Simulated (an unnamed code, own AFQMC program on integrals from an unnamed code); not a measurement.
**Si₂H₂ (singlet): AFQMC on the coupled-cluster ladder at scale of all distances = 0.891, cc-pVDZ**

Aim: compute Si₂H₂ (singlet) with auxiliary-field quantum Monte Carlo on the same integrals as coupled cluster, and set the energies side by side.

Program: unnamed code, Gaussian basis, and an in-house AFQMC program on its integrals; all values are calculated. Level of theory: cc-pVDZ, frozen cores. These are calculated values, not measurements.

The runs, in order: PBE (unrestricted); r2SCAN (unrestricted); PBE0 (unrestricted); B3LYP (unrestricted); wB97M-V (unrestricted); B2PLYP (unrestricted); CCSD(T) on RHF; CCSDT(Q) on RHF; Phaseless AFQMC, CISD trial on RHF; Phaseless AFQMC, single-determinant trial on RHF; Free-projection AFQMC, CISD trial on RHF; UHF.

18 further runs of the same task are left out: 18 that didn't finish. Runs told in other sessions of the task aren't counted.

## (1) The geometry

The geometry derives from a PBE0/def2-TZVP stationary point (not a proven minimum). All distances are scaled together.

4 atoms, charge 0, spin multiplicity 1.

Atoms are counted from 1 here; the program's logs count them from 0.

Bond lengths: Si1–Si2 1.872 Å, Si1–H3 1.330 Å, Si1–H4 1.459 Å, Si2–H4 1.531 Å. Angles: Si2–Si1–H3 160.7°, Si2–Si1–H4 53.0°, H3–Si1–H4 107.8°, Si1–Si2–H4 49.5°, Si1–H4–Si2 77.5°.

## (2) PBE (unrestricted)

Contents of in.yaml:

```yaml
crystal:
  periodic: [false, false, false]
  atoms:
    - {symbol: Si, position_ang: [0.000000, 0.057108, 0.895800]}
    - {symbol: Si, position_ang: [0.000000, -0.004136, -0.975502]}
    - {symbol: H, position_ang: [0.000000, -0.340217, 2.165319]}
    - {symbol: H, position_ang: [0.000000, -1.135803, 0.055510]}
basis:
  gaussian: {orbitals: cc-pVDZ}
magnetization: {spin_polarized: true, initial_magnetization: 0}
hamiltonian: {xc: {name: PBE}}
output: {orbitals: {seedname: orbitals}}
```

On the command line:

```console
$ dft run in.yaml --threads 1 --pin off --events-out ev --progress --plain --max-ram 1382MiB
```

Standard output:

```text
Functional definition: PBE
  name "PBE"
  cite "Perdew, Burke & Ernzerhof, Phys. Rev. Lett. 77, 3865 (1996) doi:10.1103/PhysRevLett.77.3865"
  parent pbe
  parameter kappa = 0.804
  parameter beta = 0.06672455060314922
  exchange = pbe_x(kappa = kappa, mu = beta*pi^2/3)
  correlation = pbe_c(beta = beta)
454 factors; integrals over basis functions are off by at most 1.3e-3 eV
mean field evaluation 1: about -15773.0738 eV, gradient 1.5e1 eV
mean field evaluation 2: about -15772.1142 eV, gradient 1.8e1 eV
mean field evaluation 4: about -15775.0673 eV, gradient 2.0e0 eV
mean field evaluation 8: about -15775.1000 eV, gradient 1.7e-2 eV
mean field -15775.09999220 eV, -579.7242319665 hartree, gradient 5.3e-5 eV, S^2 0.000000; 0 other end points of the search recorded, 0 dependent functions left out
reference -15775.10001915 eV, -579.7242329570 hartree; 15, 15 occupied and 31, 31 virtual orbitals, 454 factors
Total energy: -15775.10001915 eV, -579.7242329570 hartree
```

Run time: 1.3 s. Hardware: 1 thread of Intel Xeon Platinum 8175M at 2.50GHz (Skylake/Cascade Lake), shared host.

From the report: ⟨S²⟩ of the determinant 0.000 (pure singlet: 0.00).

## (3) r2SCAN (unrestricted)

Edit in.yaml of step 2 so:

```diff
@@ -10,3 +10,2 @@
 magnetization: {spin_polarized: true, initial_magnetization: 0}
-hamiltonian: {xc: {name: PBE}}
-output: {orbitals: {seedname: orbitals}}
+hamiltonian: {xc: {name: r2SCAN}}
```

Launched as before.

Standard output:

```text
Functional definition: r2SCAN
  name "r2SCAN"
  cite "Furness, Kaplan, Ning, Perdew & Sun, J. Phys. Chem. Lett. 11, 8208 (2020) doi:10.1021/acs.jpclett.0c02405"
  cite "Furness, Kaplan, Ning, Perdew & Sun, J. Phys. Chem. Lett. 11, 9248 (2020) doi:10.1021/acs.jpclett.0c03077"
  parent r2scan
  parameter k0 = 0.174
  parameter k1 = 0.065
  parameter a1 = 4.9479
  exchange = r2scan_x(k0 = k0, k1 = k1, a1 = a1)
  correlation = r2scan_c
454 factors; integrals over basis functions are off by at most 1.3e-3 eV
mean field evaluation 1: about -15780.2017 eV, gradient 1.3e1 eV
mean field evaluation 2: about -15779.9083 eV, gradient 1.4e1 eV
mean field evaluation 4: about -15781.7007 eV, gradient 1.3e0 eV
mean field evaluation 8: about -15781.7104 eV, gradient 1.0e-2 eV
mean field -15781.71044445 eV, -579.9671616059 hartree, gradient 2.5e-5 eV, S^2 0.000000; 0 other end points of the search recorded, 0 dependent functions left out
reference -15781.71045350 eV, -579.9671619385 hartree; 15, 15 occupied and 31, 31 virtual orbitals, 454 factors
Total energy: -15781.71045350 eV, -579.9671619385 hartree
```

Wall time 2.5 s (1 thread of Intel Xeon Platinum 8175M at 2.50GHz (Skylake/Cascade Lake), shared host).

From the report: ⟨S²⟩ of the determinant 0.000 (pure singlet: 0.00).

## (4) PBE0 (unrestricted)

Edit in.yaml of step 3 so:

```diff
@@ -10,2 +10,3 @@
 magnetization: {spin_polarized: true, initial_magnetization: 0}
-hamiltonian: {xc: {name: r2SCAN}}
+hamiltonian: {xc: {name: PBE0}}
+output: {orbitals: {seedname: orbitals}}
```

The command is unchanged.

Standard output:

```text
Functional definition: PBE0
  name "PBE0"
  cite "Adamo & Barone, J. Chem. Phys. 110, 6158 (1999) doi:10.1063/1.478522"
  cite "Perdew, Burke & Ernzerhof, Phys. Rev. Lett. 77, 3865 (1996) doi:10.1103/PhysRevLett.77.3865"
  parent pbe
  parameter a = 0.25
  parameter kappa = 0.804
  parameter beta = 0.06672455060314922
  exchange = (1 - a)*pbe_x(kappa = kappa, mu = beta*pi^2/3) + a*exact_x
  correlation = pbe_c(beta = beta)
454 factors; integrals over basis functions are off by at most 1.3e-3 eV
mean field evaluation 1: about -15775.5157 eV, gradient 1.1e1 eV
mean field evaluation 2: about -15775.8000 eV, gradient 9.1e0 eV
mean field evaluation 4: about -15776.5076 eV, gradient 7.6e-1 eV
mean field evaluation 8: about -15776.5978 eV, gradient 6.0e-2 eV
mean field evaluation 16: about -15776.5978 eV, gradient 2.1e-5 eV
mean field -15776.59783181 eV, -579.7792765570 hartree, gradient 2.1e-5 eV, S^2 0.000000; 0 other end points of the search recorded, 0 dependent functions left out
reference -15776.59785201 eV, -579.7792772991 hartree; 15, 15 occupied and 31, 31 virtual orbitals, 454 factors
Total energy: -15776.59785201 eV, -579.7792772991 hartree
```

Wall time 1.5 s (1 thread of Intel Xeon Platinum 8175M at 2.50GHz (Skylake/Cascade Lake), shared host).

From the report: ⟨S²⟩ of the determinant 0.000 (pure singlet: 0.00).

## (5) B3LYP (unrestricted)

Edit in.yaml of step 4 so:

```diff
@@ -10,3 +10,2 @@
 magnetization: {spin_polarized: true, initial_magnetization: 0}
-hamiltonian: {xc: {name: PBE0}}
-output: {orbitals: {seedname: orbitals}}
+hamiltonian: {xc: {name: B3LYP}}
```

Same command.

Standard output, cut to the lines that bear on the results:

```text
Functional definition: B3LYP
  name "B3LYP"
  cite "Stephens, Devlin, Chabalowski & Frisch, J. Phys. Chem. 98, 11623 (1994) doi:10.1021/j100096a001"
  cite "Becke, Phys. Rev. A 38, 3098 (1988) doi:10.1103/PhysRevA.38.3098"
  cite "Lee, Yang & Parr, Phys. Rev. B 37, 785 (1988) doi:10.1103/PhysRevB.37.785"
  cite "Vosko, Wilk & Nusair, Can. J. Phys. 58, 1200 (1980) doi:10.1139/p80-159"
[...]
454 factors; integrals over basis functions are off by at most 1.3e-3 eV
[...]
mean field -15784.28697655 eV, -580.0618474143 hartree, gradient 4.0e-5 eV, S^2 0.000000; 0 other end points of the search recorded, 0 dependent functions left out
reference -15784.28716765 eV, -580.0618544371 hartree; 15, 15 occupied and 31, 31 virtual orbitals, 454 factors
Total energy: -15784.28716765 eV, -580.0618544371 hartree
```

Run time: 1.5 s. Hardware: 1 thread of Intel Xeon Platinum 8175M at 2.50GHz (Skylake/Cascade Lake), shared host.

From the report: ⟨S²⟩ of the determinant 0.000 (pure singlet: 0.00).

## (6) wB97M-V (unrestricted)

Edit in.yaml of step 5 so:

```diff
@@ -10,2 +10,3 @@
 magnetization: {spin_polarized: true, initial_magnetization: 0}
-hamiltonian: {xc: {name: B3LYP}}
+hamiltonian: {xc: {name: wB97M-V}}
+output: {orbitals: {seedname: orbitals}}
```

Launched as before.

Standard output, cut to the lines that bear on the results:

```text
Functional definition: wB97M-V
  name "wB97M-V"
  cite "Mardirossian & Head-Gordon, J. Chem. Phys. 144, 214110 (2016) doi:10.1063/1.4952647"
  cite "Becke, J. Chem. Phys. 107, 8554 (1997) doi:10.1063/1.475007"
  cite "Vydrov & Van Voorhis, J. Chem. Phys. 133, 244103 (2010) doi:10.1063/1.3521275"
  # Of w^i u^j: cxij and so on, Table III.
[...]
  gx(w, u) = 1 - cx + cx01*u + cx10*w
  gss(w, u) = css00 + css04*u^4 + css10*w + css20*w^2 + css43*w^4*u^3
  gos(w, u) = cos00 + cos10*w + (cos20 + cos21*u)*w^2 + (cos60 + cos61*u)*w^6
[...]
      + integral(e_c_pw_mod_opposite_spin*gos(b97_w_opposite, b97_u_opposite)) + vv10(b, c)
454 factors; integrals over basis functions are off by at most 1.3e-3 eV
166 factors; integrals over basis functions are off by at most 1.1e-5 eV
[...]
mean field -15782.08756340 eV, -579.9810204720 hartree, gradient 2.6e-5 eV, S^2 0.000000; 0 other end points of the search recorded, 0 dependent functions left out
reference -15782.08759534 eV, -579.9810216455 hartree; 15, 15 occupied and 31, 31 virtual orbitals, 454 factors
Total energy: -15782.08759534 eV, -579.9810216455 hartree
```

Run time: 6 s. Hardware: 1 thread of Intel Xeon Platinum 8175M at 2.50GHz (Skylake/Cascade Lake), shared host.

From the report: ⟨S²⟩ of the determinant 0.000 (pure singlet: 0.00).

## (7) B2PLYP (unrestricted)

Edit in.yaml of step 6 so:

```diff
@@ -10,3 +10,3 @@
 magnetization: {spin_polarized: true, initial_magnetization: 0}
-hamiltonian: {xc: {name: wB97M-V}}
-output: {orbitals: {seedname: orbitals}}
+hamiltonian: {xc: {name: B2PLYP}}
+correlation: {electrons: outside_noble_gas}
```

Same command.

Standard output, cut to the lines that bear on the results:

```text
Functional definition: B2PLYP
  name "B2PLYP"
  cite "Grimme, J. Chem. Phys. 124, 034108 (2006) doi:10.1063/1.2148954"
  cite "Becke, Phys. Rev. A 38, 3098 (1988) doi:10.1103/PhysRevA.38.3098"
  cite "Lee, Yang & Parr, Phys. Rev. B 37, 785 (1988) doi:10.1103/PhysRevB.37.785"
[...]
454 factors; integrals over basis functions are off by at most 1.3e-3 eV
[...]
mean field -15774.51169000 eV, -579.7026122596 hartree, gradient 8.8e-7 eV, S^2 0.000000; 0 other end points of the search recorded, 0 dependent functions left out
10 core orbitals not correlated: weight in the atoms' cores, before any rotation towards them, 1.000 or more for the frozen orbitals, at most 0.000 for the correlated occupied ones
reference -15774.51181114 eV, -579.7026167111 hartree; 5, 5 occupied and 31, 31 virtual orbitals, 454 factors
second order -6.41632285 eV of doubles, -0.00000000 eV of singles
Total energy: -15776.24421831 eV, -579.7662815003 hartree
```

Run time: 1.6 s. Hardware: 1 thread of Intel Xeon Platinum 8175M at 2.50GHz (Skylake/Cascade Lake), shared host.

From the report: ⟨S²⟩ of the determinant 0.000 (pure singlet: 0.00).

## (8) CCSD(T) on RHF

Edit in.yaml of step 7 so:

```diff
@@ -9,4 +9,3 @@
   gaussian: {orbitals: cc-pVDZ}
-magnetization: {spin_polarized: true, initial_magnetization: 0}
-hamiltonian: {xc: {name: B2PLYP}}
-correlation: {electrons: outside_noble_gas}
+magnetization: {spin_polarized: false}
+correlation: {method: ccsd_t, electrons: outside_noble_gas, hamiltonian_folder: ham}
```

Launched as before.

Standard output, cut to the lines that bear on the results:

```text
Functional definition: HF
  name "HF"
  cite "Fock, Z. Phys. 61, 126 (1930) doi:10.1007/BF01340294"
  parent pbe
[...]
454 factors; integrals over basis functions are off by at most 1.3e-3 eV
[...]
mean field -15751.49484581 eV, -578.8567588368 hartree, gradient 2.2e-6 eV, S^2 0.000000; 0 other end points of the search recorded, 0 dependent functions left out
10 core orbitals not correlated: weight in the atoms' cores, before any rotation towards them, 1.000 or more for the frozen orbitals, at most 0.000 for the correlated occupied ones
reference -15751.49484581 eV, -578.8567588368 hartree; 5, 5 occupied and 31, 31 virtual orbitals, 454 factors
second order -4.97317751 eV of doubles, -0.00000000 eV of singles
cycle   1  -5.56998666 eV  change   -6.0e-1 eV  update   7.6e-2
[...]
cycle  10  -5.84607932 eV  change   -1.7e-6 eV  update   6.3e-6
perturbative correction -0.25204976 eV, -0.0092626578 hartree
Total energy: -15757.59297489 eV, -579.0808609471 hartree
```

It took 0.78 s on 1 thread of Intel Xeon Platinum 8175M at 2.50GHz (Skylake/Cascade Lake), shared host.

From the report: correlation -6.0981 eV; T1 0.017; largest double amplitude 0.10.

This run also writes the integrals to the folder ham.

(Continued in part 2 of 2.)
